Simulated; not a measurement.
Ba (bcc (W type)): measured values beside static-lattice DFT from the program (plane waves, PAW), each functional on its own relaxed cell.

Basis and source of the measured values:
- a, V: static lattice; 0 K; as given in Gábor I. Csonka, John P. Perdew, Adrienn Ruzsinszky et al., Physical Review B (2009), arXiv:0903.4037
- B₀: static lattice; 0 K; corrected for temperature and zero-point phonon effects; as given in H. Levämäki, M. P. J. Punkkinen, K. Kokko et al., Physical Review B (2014), arXiv:1402.3671

```
quantity     measured    LDA  PBE  PBE+D3(BJ)  PBEsol  r²SCAN  r²SCAN+D4
-----------  --------  -----  ---  ----------  ------  ------  ---------
a (Å)           4.995  4.751    …       4.919   4.877   5.071      5.051
V (Å³/atom)     62.31  53.63    …       59.50   57.99   65.20      64.42
B₀ (GPa)          9.3   10.3    …         8.8     9.0       –          –
```

### Question
Complete the blanks.

### Answer

- a (Å), PBE: 5.020
- V (Å³/atom), PBE: 63.25
- B₀ (GPa), PBE: 8.5

Errors where the measurement is reduced to the static lattice: a: LDA -4.9 %, PBE 0.5 %, PBE+D3(BJ) -1.5 %, PBEsol -2.4 %, r²SCAN 1.5 %, r²SCAN+D4 1.1 %; V: LDA -13.9 %, PBE 1.5 %, PBE+D3(BJ) -4.5 %, PBEsol -6.9 %, r²SCAN 4.6 %, r²SCAN+D4 3.4 %; B₀: LDA 10.0 %, PBE -8.8 %, PBE+D3(BJ) -5.5 %, PBEsol -3.4 %.

Relaxed far from the usual cell of the phase: Ba, bcc (W type) with LDA. All cells were relaxed under the symmetry of their starts (and spin orders); stability against distortions was not tested throughout. Spin–orbit coupling is left out wherever it is not named.

Potentials: the later of the program's two PAW sets.

The program is a plane-wave DFT code.
